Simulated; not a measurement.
According to LDA (plane waves, PAW), Ba in the bcc (W type) structure (Im-3m) relaxes to a = 4.759 Å.

Electronic character: metallic (no gap).

The bulk modulus is 103 kbar.

Measured, for comparison: a (Å) 4.995 [static lattice; 0 K; as given in Gábor I. Csonka, John P. Perdew, Adrienn Ruzsinszky et al., Physical Review B (2009), arXiv:0903.4037] against 4.759; B₀ (GPa) 9.3 [static lattice; 0 K; as given in H. Levämäki, M. P. J. Punkkinen, K. Kokko et al., Physical Review B (2014), arXiv:1402.3671] against 10.3. The calculation is for a static lattice.

The cell was relaxed with LDA under the symmetry of its start. The volume lies 14 % below the measured one (static lattice; 0 K; as given in Gábor I. Csonka, John P. Perdew, Adrienn Ruzsinszky et al., Physical Review B (2009), arXiv:0903.4037). Scalar-relativistic: spin–orbit coupling is off unless named, which matters more the heavier the elements.

Potentials: the earlier of the program's two PAW sets. The files were generated under PBE; for other functionals the program regenerates the frozen cores, and for LDA and PBEsol the local potential too.
